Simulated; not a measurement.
# HF with CS2: structure and interaction energy

Aim: relax the pair, then compute its interaction energy with counterpoise at many levels, up to CCSD(T).

Computed with an electronic-structure code, Gaussian basis. Level: PBE0-D4 structure, single points in def2-TZVPPD.

Levels: PBE-D4, revPBE-D4, BLYP-D4, r2SCAN-D4, B97M-V, PBE0-D4, B3LYP-D4, HSE06-D4, wB97X-V, wB97M-V, B2PLYP, Hartree-Fock, MP2, CCSD, CCSD(T). The reference is CCSD(T) extrapolated to the basis limit.

Correlated methods freeze the cores. B3LYP uses VWN-RPA correlation. B2PLYP carries no dispersion term here.

176 further runs of the same task are left out: 176 set aside as unsound or not needed.

## Step 1: The system as given

The pair, from a GFN2-xTB docking trial: 5 atoms, charge 0, spin multiplicity 1.

Atoms are counted from 1 here; the program's logs count them from 0.

Bond lengths: F1–H2 0.939 Å, S3–C4 1.552 Å, C4–S5 1.547 Å. Angles: S3–C4–S5 179.1°.

As a file:

```xyz
5

F     0.0985    0.2461   -2.7519
H     0.1488    0.3632   -1.8218
S     0.2737    0.8759    0.4696
C    -0.0902   -0.2015    1.5263
S    -0.4308   -1.2836    2.5778
```

Atoms 1 to 2 are fragment A (HF), the rest fragment B (CS2).

## Step 2: A first relaxation in a small basis

The input, pre/in.yaml:

```yaml
crystal:
  periodic: [false, false, false]
  atoms:
    - {symbol: F, position_ang: [0.098500, 0.246100, -2.751900]}
    - {symbol: H, position_ang: [0.148800, 0.363200, -1.821800]}
    - {symbol: S, position_ang: [0.273700, 0.875900, 0.469600]}
    - {symbol: C, position_ang: [-0.090200, -0.201500, 1.526300]}
    - {symbol: S, position_ang: [-0.430800, -1.283600, 2.577800]}
basis:
  gaussian: {orbitals: def2-SVP}
hamiltonian: {xc: pbe, dispersion: d4}
relax: {f_tol: 0.03, max_steps: 250}
```

Launch:

```sh
$ dft run in.yaml --threads 2 --pin off --events-out ev --progress --plain --max-ram 5222MiB
```

What it wrote, shortened:

```text
Functional definition: PBE
  name "PBE"
  cite "Perdew, Burke & Ernzerhof, Phys. Rev. Lett. 77, 3865 (1996) doi:10.1103/PhysRevLett.77.3865"
  parent pbe
[...]
774 factors; their error is unknown
[...]
mean field -25417.92785768 eV, -934.0916198796 hartree, gradient 2.6e-5 eV, S^2 0.000000; 0 other end points of the search recorded, 0 dependent functions left out
[...]
reference -25417.92787594 eV, -934.0916205506 hartree; 24, 24 occupied and 45, 45 virtual orbitals, 774 factors
relax step   1: F+E_penalty+E_count = -25418.02666314 eV  Δ(F+E_penalty+E_count) = +0.000e0 eV  max|allowed force component| = 9.784e-1 eV/Å  Δτ_max = 0.0000 Å  (26 SCF iters, accepted)
[...]
reference -25417.99745475 eV, -934.0941775245 hartree; 24, 24 occupied and 45, 45 virtual orbitals, 774 factors
Total energy: -25418.10975126 eV, -934.0983043453 hartree
Atom 0 at    -0.096223    -0.382287    -1.930861 Å, force     0.004369     0.013809     0.000206 eV/Å
Atom 1 at     0.138877     0.388261    -1.450144 Å, force    -0.006153    -0.019769    -0.006703 eV/Å
Atom 2 at     0.440812     1.438666     0.688693 Å, force    -0.000089    -0.004780     0.004412 eV/Å
Atom 3 at    -0.016098    -0.009362     1.119899 Å, force     0.000987     0.012705     0.006437 eV/Å
Atom 4 at    -0.467367    -1.435179     1.572411 Å, force     0.000886    -0.001965    -0.004352 eV/Å
Dipole moment:     0.053139     0.182746     0.326998 e Å
```

It took 15 s on 2 threads, shared host.

Step by step: (the energy doesn't fall at every step)

```
step  energy from step 1 (eV)  largest force component (eV/Å)
   1                   0.0000                          0.9784
   2                  -0.0168                          1.4398
   3                  -0.0377                          0.4431
   4                  -0.0429                          0.2734
   5                  -0.0454                          0.0479
   6                  -0.0192                          1.5365
   7                  -0.0461                          0.1059
   8                  -0.0465                          0.5367
   9                  -0.0529                          0.0763
  10                  -0.0536                          0.0364
  11                  -0.0292                          1.3295
  12                  -0.0569                          0.0501
  13                  -0.0601                          0.1242
  14                  -0.0601                          0.6833
  15                  -0.0612                          0.8471
  16                  -0.0820                          0.0493
  17                  -0.0828                          0.1446
  18                  -0.0831                          0.0198
```

Distances of close pairs at the start and the end, largest changes first:

```
 bond  before (Å)  after (Å)  change (Å)
S3–C4       1.552      1.578      +0.026
C4–S5       1.547      1.562      +0.016
F1–H2       0.939      0.938      -0.001
```

## Step 3: Relaxation at PBE0-D4

The input, relax/in.yaml:

```yaml
crystal:
  periodic: [false, false, false]
  atoms:
    - {symbol: F, position_ang: [-0.096223, -0.382287, -1.930861]}
    - {symbol: H, position_ang: [0.138877, 0.388261, -1.450144]}
    - {symbol: S, position_ang: [0.440812, 1.438666, 0.688693]}
    - {symbol: C, position_ang: [-0.016098, -0.009362, 1.119899]}
    - {symbol: S, position_ang: [-0.467367, -1.435179, 1.572411]}
basis:
  gaussian: {orbitals: def2-TZVP}
hamiltonian: {xc: pbe0, dispersion: d4}
relax: {f_tol: 0.005, max_steps: 200}
```

Launch:

```sh
$ dft run in.yaml --threads 2 --pin off --events-out ev --progress --plain --max-ram 5222MiB
```

What it wrote, shortened:

```text
Functional definition: PBE0
  name "PBE0"
  cite "Adamo & Barone, J. Chem. Phys. 110, 6158 (1999) doi:10.1063/1.478522"
  cite "Perdew, Burke & Ernzerhof, Phys. Rev. Lett. 77, 3865 (1996) doi:10.1103/PhysRevLett.77.3865"
  parent pbe
[...]
922 factors; their error is unknown
[...]
mean field -25431.73584424 eV, -934.5990540262 hartree, gradient 5.4e-5 eV, S^2 0.000000; 0 other end points of the search recorded, 0 dependent functions left out
[...]
Atom 1 at     0.110896     0.298482    -1.464593 Å, force     0.000171     0.000529    -0.001013 eV/Å
Atom 2 at     0.412188     1.345187     0.658789 Å, force    -0.000232    -0.000802     0.000514 eV/Å
Atom 3 at    -0.025737    -0.034871     1.230853 Å, force     0.001194     0.003912    -0.001519 eV/Å
Atom 4 at    -0.458840    -1.399541     1.800444 Å, force    -0.001034    -0.003325     0.001508 eV/Å
Dipole moment:     0.030613     0.117681     0.510047 e Å
```

Wall time 23 s (2 threads, shared host).

The steps of the relaxation: (the energy doesn't fall at every step)

```
step  energy from step 1 (eV)  largest force component (eV/Å)
   1                   0.0000                          1.1316
   2                   0.0175                          1.7247
   3                  -0.0298                          0.7455
   4                  -0.0414                          0.5374
   5                  -0.0381                          0.9340
   6                  -0.0513                          0.0846
   7                  -0.0519                          0.0252
   8                  -0.0521                          0.0279
   9                  -0.0519                          0.0748
  10                  -0.0522                          0.0039
```

Distances of close pairs at the start and the end, largest changes first:

```
 bond  before (Å)  after (Å)  change (Å)
S3–C4       1.578      1.557      -0.022
C4–S5       1.562      1.541      -0.022
F1–H2       0.938      0.927      -0.011
```

The shortest distance between the fragments is H2–S3, 2.39 Å.

Counterpoise needs three runs a level at this geometry: the pair (ab), and each fragment in the basis of the whole pair, with ghost atoms in place of the other (a, b).

## Step 4: PBE-D4/def2-TZVPPD

The input, ab/in.yaml:

```yaml
crystal:
  periodic: [false, false, false]
  atoms:
    - {symbol: F, position_ang: [-0.038507, -0.209157, -2.225495]}
    - {symbol: H, position_ang: [0.110896, 0.298482, -1.464593]}
    - {symbol: S, position_ang: [0.412188, 1.345187, 0.658789]}
    - {symbol: C, position_ang: [-0.025737, -0.034871, 1.230853]}
    - {symbol: S, position_ang: [-0.458840, -1.399541, 1.800444]}
basis:
  gaussian: {orbitals: "def2-TZVPPD.json"}
hamiltonian: {xc: pbe, dispersion: d4}
```

The input, a/in.yaml:

```yaml
crystal:
  periodic: [false, false, false]
  atoms:
    - {symbol: F, position_ang: [-0.038507, -0.209157, -2.225495]}
    - {symbol: H, position_ang: [0.110896, 0.298482, -1.464593]}
basis:
  gaussian:
    orbitals: "def2-TZVPPD.json"
    ghost_atoms:
      - {symbol: S, position_ang: [0.412188, 1.345187, 0.658789]}
      - {symbol: C, position_ang: [-0.025737, -0.034871, 1.230853]}
      - {symbol: S, position_ang: [-0.458840, -1.399541, 1.800444]}
hamiltonian: {xc: pbe, dispersion: d4}
```

The input, b/in.yaml:

```yaml
crystal:
  periodic: [false, false, false]
  atoms:
    - {symbol: S, position_ang: [0.412188, 1.345187, 0.658789]}
    - {symbol: C, position_ang: [-0.025737, -0.034871, 1.230853]}
    - {symbol: S, position_ang: [-0.458840, -1.399541, 1.800444]}
basis:
  gaussian:
    orbitals: "def2-TZVPPD.json"
    ghost_atoms:
      - {symbol: F, position_ang: [-0.038507, -0.209157, -2.225495]}
      - {symbol: H, position_ang: [0.110896, 0.298482, -1.464593]}
hamiltonian: {xc: pbe, dispersion: d4}
```

The basis file named in the input lies beside it (Basis Set Exchange, JSON).

One command serves all of them, each in its own folder.

Launch:

```sh
$ dft run in.yaml --threads 2 --pin off --events-out ev --progress --plain --max-ram 5222MiB
```

ab printed, shortened:

```text
Functional definition: PBE
  name "PBE"
  cite "Perdew, Burke & Ernzerhof, Phys. Rev. Lett. 77, 3865 (1996) doi:10.1103/PhysRevLett.77.3865"
  parent pbe
[...]
1066 factors; their error is unknown
[...]
mean field -25430.53341114 eV, -934.5548654246 hartree, gradient 2.4e-5 eV, S^2 0.000000; 0 other end points of the search recorded, 0 dependent functions left out
reference -25430.53347787 eV, -934.5548678770 hartree; 24, 24 occupied and 172, 172 virtual orbitals, 1066 factors
Total energy: -25430.64049664 eV, -934.5588007442 hartree
```

Log of a, shortened:

```text
Functional definition: PBE
  name "PBE"
  cite "Perdew, Burke & Ernzerhof, Phys. Rev. Lett. 77, 3865 (1996) doi:10.1103/PhysRevLett.77.3865"
  parent pbe
[...]
1042 factors; their error is unknown
[...]
mean field -2731.93357363 eV, -100.3967070599 hartree, gradient 4.4e-5 eV, S^2 0.000000; 0 other end points of the search recorded, 0 dependent functions left out
reference -2731.93360849 eV, -100.3967083408 hartree; 5, 5 occupied and 191, 191 virtual orbitals, 1042 factors
Total energy: -2731.93550514 eV, -100.3967780417 hartree
```

Log of b, shortened:

```text
Functional definition: PBE
  name "PBE"
  cite "Perdew, Burke & Ernzerhof, Phys. Rev. Lett. 77, 3865 (1996) doi:10.1103/PhysRevLett.77.3865"
  parent pbe
[...]
1054 factors; their error is unknown
[...]
mean field -22698.50664333 eV, -834.1547335421 hartree, gradient 5.7e-5 eV, S^2 0.000000; 0 other end points of the search recorded, 0 dependent functions left out
reference -22698.50670603 eV, -834.1547358462 hartree; 19, 19 occupied and 177, 177 virtual orbitals, 1054 factors
Total energy: -22698.58377309 eV, -834.1575680085 hartree
```

They took 2.4 s (ab), 1.1 s (a), 1.8 s (b) on 2 threads, shared host.

Interaction energy, ab − a − b: -11.70 kJ/mol.

## Step 5: r2SCAN-D4/def2-TZVPPD

Each input of step 4 (ab, a, b) changes in the same lines:

```diff
-hamiltonian: {xc: pbe, dispersion: d4}
+hamiltonian: {xc: r2scan, dispersion: d4}
```

The same command starts each run, in its folder.

Launch:

```sh
$ dft run in.yaml --threads 2 --pin off --events-out ev --progress --plain --max-ram 5222MiB
```

Log of ab, shortened:

```text
Functional definition: r2SCAN
  name "r2SCAN"
  cite "Furness, Kaplan, Ning, Perdew & Sun, J. Phys. Chem. Lett. 11, 8208 (2020) doi:10.1021/acs.jpclett.0c02405"
  cite "Furness, Kaplan, Ning, Perdew & Sun, J. Phys. Chem. Lett. 11, 9248 (2020) doi:10.1021/acs.jpclett.0c03077"
  parent r2scan
[...]
1066 factors; their error is unknown
[...]
mean field -25440.29716195 eV, -934.9136766489 hartree, gradient 5.7e-5 eV, S^2 0.000000; 0 other end points of the search recorded, 0 dependent functions left out
reference -25440.29718553 eV, -934.9136775154 hartree; 24, 24 occupied and 172, 172 virtual orbitals, 1066 factors
Total energy: -25440.32265345 eV, -934.9146134444 hartree
```

Log of a, shortened:

```text
Functional definition: r2SCAN
  name "r2SCAN"
  cite "Furness, Kaplan, Ning, Perdew & Sun, J. Phys. Chem. Lett. 11, 8208 (2020) doi:10.1021/acs.jpclett.0c02405"
  cite "Furness, Kaplan, Ning, Perdew & Sun, J. Phys. Chem. Lett. 11, 9248 (2020) doi:10.1021/acs.jpclett.0c03077"
  parent r2scan
[...]
1042 factors; their error is unknown
[...]
mean field -2733.34950992 eV, -100.4487417587 hartree, gradient 8.1e-6 eV, S^2 0.000000; 0 other end points of the search recorded, 0 dependent functions left out
reference -2733.34952234 eV, -100.4487422152 hartree; 5, 5 occupied and 191, 191 virtual orbitals, 1042 factors
Total energy: -2733.34998055 eV, -100.4487590540 hartree
```

Log of b, shortened:

```text
Functional definition: r2SCAN
  name "r2SCAN"
  cite "Furness, Kaplan, Ning, Perdew & Sun, J. Phys. Chem. Lett. 11, 8208 (2020) doi:10.1021/acs.jpclett.0c02405"
  cite "Furness, Kaplan, Ning, Perdew & Sun, J. Phys. Chem. Lett. 11, 9248 (2020) doi:10.1021/acs.jpclett.0c03077"
  parent r2scan
[...]
1054 factors; their error is unknown
[...]
mean field -22706.84852376 eV, -834.4612919934 hartree, gradient 3.0e-5 eV, S^2 0.000000; 0 other end points of the search recorded, 0 dependent functions left out
reference -22706.84854575 eV, -834.4612928017 hartree; 19, 19 occupied and 177, 177 virtual orbitals, 1054 factors
Total energy: -22706.86455811 eV, -834.4618812448 hartree
```

Times: 4.6 s (ab), 2 s (a), 4 s (b) on 2 threads, shared host.

E(ab) − E(a) − E(b) = -10.43 kJ/mol.

## Step 6: PBE0-D4/def2-TZVPPD

Edit ab/in.yaml of step 5 so:

```diff
@@ -10,2 +10,3 @@
   gaussian: {orbitals: "def2-TZVPPD.json"}
-hamiltonian: {xc: r2scan, dispersion: d4}
+hamiltonian: {xc: pbe0, dispersion: d4}
+output: {orbitals: {seedname: orbitals}}
```

Edit a/in.yaml of step 5 so:

```diff
@@ -12,2 +12,2 @@
       - {symbol: S, position_ang: [-0.458840, -1.399541, 1.800444]}
-hamiltonian: {xc: r2scan, dispersion: d4}
+hamiltonian: {xc: pbe0, dispersion: d4}
```

Edit b/in.yaml of step 5 so:

```diff
@@ -12,2 +12,2 @@
       - {symbol: H, position_ang: [0.110896, 0.298482, -1.464593]}
-hamiltonian: {xc: r2scan, dispersion: d4}
+hamiltonian: {xc: pbe0, dispersion: d4}
```

Each run has its own folder and the same command.

Launch:

```sh
$ dft run in.yaml --threads 2 --pin off --events-out ev --progress --plain --max-ram 5222MiB
```

Log of ab, shortened:

```text
Functional definition: PBE0
  name "PBE0"
  cite "Adamo & Barone, J. Chem. Phys. 110, 6158 (1999) doi:10.1063/1.478522"
  cite "Perdew, Burke & Ernzerhof, Phys. Rev. Lett. 77, 3865 (1996) doi:10.1103/PhysRevLett.77.3865"
  parent pbe
[...]
1142 factors; their error is unknown
[...]
mean field -25431.91990149 eV, -934.6058180053 hartree, gradient 3.7e-5 eV, S^2 0.000000; 0 other end points of the search recorded, 0 dependent functions left out
reference -25431.91995128 eV, -934.6058198352 hartree; 24, 24 occupied and 172, 172 virtual orbitals, 1142 factors
Total energy: -25432.01130667 eV, -934.6091770836 hartree
```

Output in a, shortened:

```text
Functional definition: PBE0
  name "PBE0"
  cite "Adamo & Barone, J. Chem. Phys. 110, 6158 (1999) doi:10.1063/1.478522"
  cite "Perdew, Burke & Ernzerhof, Phys. Rev. Lett. 77, 3865 (1996) doi:10.1103/PhysRevLett.77.3865"
  parent pbe
[...]
1042 factors; their error is unknown
[...]
mean field -2731.92022072 eV, -100.3962163496 hartree, gradient 2.8e-5 eV, S^2 0.000000; 0 other end points of the search recorded, 0 dependent functions left out
reference -2731.92024696 eV, -100.3962173137 hartree; 5, 5 occupied and 191, 191 virtual orbitals, 1042 factors
Total energy: -2731.92176247 eV, -100.3962730078 hartree
```

Output in b, shortened:

```text
Functional definition: PBE0
  name "PBE0"
  cite "Adamo & Barone, J. Chem. Phys. 110, 6158 (1999) doi:10.1063/1.478522"
  cite "Perdew, Burke & Ernzerhof, Phys. Rev. Lett. 77, 3865 (1996) doi:10.1103/PhysRevLett.77.3865"
  parent pbe
[...]
1130 factors; their error is unknown
[...]
mean field -22699.91672901 eV, -834.2065532349 hartree, gradient 1.5e-5 eV, S^2 0.000000; 0 other end points of the search recorded, 0 dependent functions left out
reference -22699.91677485 eV, -834.2065549197 hartree; 19, 19 occupied and 177, 177 virtual orbitals, 1130 factors
Total energy: -22699.98134472 eV, -834.2089278185 hartree
```

Wall times: 3.1 s (ab), 1.3 s (a), 2.3 s (b) on 2 threads, shared host.

E(ab) − E(a) − E(b) = -10.44 kJ/mol.

Fields of ab:

Orbitals, density, ELF and potential are computed afterwards from the orbital file.

Frontier orbitals at PBE0-D4/def2-TZVPPD, with the share of their density that lies nearest to each atom:

```
orbital  energy (eV)                         lies on
 HOMO-1        -8.41  S3, S5 about 44 % each; C4 6 %
   HOMO        -8.30  S3, S5 about 46 % each; C4 6 %
   LUMO        -2.57       C4 39 %; S5 32 %; S3 24 %
```

ELF in a plane through or near 5 of the atoms.

Ten even steps from '0' (0.00) to '9' (0.94):
```
0000000000000000000000000000
0000000000000001000000000000
0000000000001244542000000000
0000000000014688876310000000
0000000001257889997410000000
0000000002579612687410000000
0000000001589375376310000000
0000000000259723787420000000
0000112234116778634652210000
0000346689831367163876542100
0001468889840156357877774200
0001479638630025886218986300
0000368888520014773975996300
0000125786410014786237985200
0000001333100014899898762100
0000000000000013678876420000
0000000000000000244432100000
0000000000000000000000000000
0000000000000000000000000000
0000000000000000000000000000
```
The map spans 9.5 Å across and 8.2 Å up, centred on the molecule. Atoms in the plane (x, y in Å): F1 (-2.1, -0.7), H2 (-1.5, 0.0), S3 (0.4, 1.5), C4 (1.2, 0.2), S5 (2.1, -1.1).

log10 of the density (e/Å³) in the same plane.

Ten even steps from ' ' (-4.0) to '@' (1.9):
```
                          ............                  
                    ....::::::::::::::....              
                  ..::::----====------::::..            
                ..::----==++++++++====--::....          
              ..::----==++********++++==--::..          
              ..::--==++****##%%****++==--::....        
          ....::::--==++**##@@@@****++====--::....      
      ..::::------====++****######****++==----::....    
    ..::----====++++++++++******####****++====--::::..  
    ::::==++++********++++++****%%@@##****++====--::....
    ::--==++**######**++====++**######****++++==----::..
  ..::--==**##@@%%##**++======++****######****++==--::..
    ::--==++**%%%%**++==----==++****##@@@@****++==--::..
    ..::--==++****++====------==++****####****++==--::..
      ..::--========----::::--==++++******++++==--::....
        ..::::::--::::::..::::--====++++++====--::::..  
            ..........    ..::::------====----::....    
                            ....::::::::::::::..        
                                ............            
                                                        
```
The map spans 9.5 Å across and 8.2 Å up, centred on the molecule. Atoms in the plane (x, y in Å): F1 (-2.1, -0.7), H2 (-1.5, 0.0), S3 (0.4, 1.5), C4 (1.2, 0.2), S5 (2.1, -1.1).

On the surface of density 0.002 e/bohr³ the electrostatic potential runs from -1.21 V near F1 to 1.28 V near S5.

## Step 7: B3LYP-D4/def2-TZVPPD

Edit ab/in.yaml of step 6 so:

```diff
@@ -10,3 +10,2 @@
   gaussian: {orbitals: "def2-TZVPPD.json"}
-hamiltonian: {xc: pbe0, dispersion: d4}
-output: {orbitals: {seedname: orbitals}}
+hamiltonian: {xc: {name: B3LYP}, dispersion: d4}
```

Edit a/in.yaml of step 6 so:

```diff
@@ -12,2 +12,2 @@
       - {symbol: S, position_ang: [-0.458840, -1.399541, 1.800444]}
-hamiltonian: {xc: pbe0, dispersion: d4}
+hamiltonian: {xc: {name: B3LYP}, dispersion: d4}
```

Edit b/in.yaml of step 6 so:

```diff
@@ -12,2 +12,2 @@
       - {symbol: H, position_ang: [0.110896, 0.298482, -1.464593]}
-hamiltonian: {xc: pbe0, dispersion: d4}
+hamiltonian: {xc: {name: B3LYP}, dispersion: d4}
```

One command serves all of them, each in its own folder.

Launch:

```sh
$ dft run in.yaml --threads 2 --pin off --events-out ev --progress --plain --max-ram 5222MiB
```

Output in ab, shortened:

```text
Functional definition: B3LYP
  name "B3LYP"
  cite "Stephens, Devlin, Chabalowski & Frisch, J. Phys. Chem. 98, 11623 (1994) doi:10.1021/j100096a001"
  cite "Becke, Phys. Rev. A 38, 3098 (1988) doi:10.1103/PhysRevA.38.3098"
  cite "Lee, Yang & Parr, Phys. Rev. B 37, 785 (1988) doi:10.1103/PhysRevB.37.785"
  cite "Vosko, Wilk & Nusair, Can. J. Phys. 58, 1200 (1980) doi:10.1139/p80-159"
[...]
1118 factors; their error is unknown
[...]
mean field -25444.39580853 eV, -935.0642991326 hartree, gradient 3.0e-5 eV, S^2 0.000000; 0 other end points of the search recorded, 0 dependent functions left out
reference -25444.39610576 eV, -935.0643100557 hartree; 24, 24 occupied and 172, 172 virtual orbitals, 1118 factors
Total energy: -25444.57076601 eV, -935.0707287013 hartree
```

Log of a, shortened:

```text
Functional definition: B3LYP
  name "B3LYP"
  cite "Stephens, Devlin, Chabalowski & Frisch, J. Phys. Chem. 98, 11623 (1994) doi:10.1021/j100096a001"
  cite "Becke, Phys. Rev. A 38, 3098 (1988) doi:10.1103/PhysRevA.38.3098"
  cite "Lee, Yang & Parr, Phys. Rev. B 37, 785 (1988) doi:10.1103/PhysRevB.37.785"
  cite "Vosko, Wilk & Nusair, Can. J. Phys. 58, 1200 (1980) doi:10.1139/p80-159"
[...]
1042 factors; their error is unknown
[...]
mean field -2734.61414604 eV, -100.4952162791 hartree, gradient 4.0e-5 eV, S^2 0.000000; 0 other end points of the search recorded, 0 dependent functions left out
reference -2734.61431615 eV, -100.4952225305 hartree; 5, 5 occupied and 191, 191 virtual orbitals, 1042 factors
Total energy: -2734.61731024 eV, -100.4953325612 hartree
```

Output in b, shortened:

```text
Functional definition: B3LYP
  name "B3LYP"
  cite "Stephens, Devlin, Chabalowski & Frisch, J. Phys. Chem. 98, 11623 (1994) doi:10.1021/j100096a001"
  cite "Becke, Phys. Rev. A 38, 3098 (1988) doi:10.1103/PhysRevA.38.3098"
  cite "Lee, Yang & Parr, Phys. Rev. B 37, 785 (1988) doi:10.1103/PhysRevB.37.785"
  cite "Vosko, Wilk & Nusair, Can. J. Phys. 58, 1200 (1980) doi:10.1139/p80-159"
[...]
1106 factors; their error is unknown
[...]
mean field -22709.72312677 eV, -834.5669317054 hartree, gradient 1.3e-5 eV, S^2 0.000000; 0 other end points of the search recorded, 0 dependent functions left out
reference -22709.72339487 eV, -834.5669415581 hartree; 19, 19 occupied and 177, 177 virtual orbitals, 1106 factors
Total energy: -22709.85189638 eV, -834.5716639015 hartree
```

Times: 3.1 s (ab), 1.6 s (a), 2.7 s (b) on 2 threads, shared host.

Interaction energy, ab − a − b: -9.80 kJ/mol.

(Continued in part 2 of 3.)
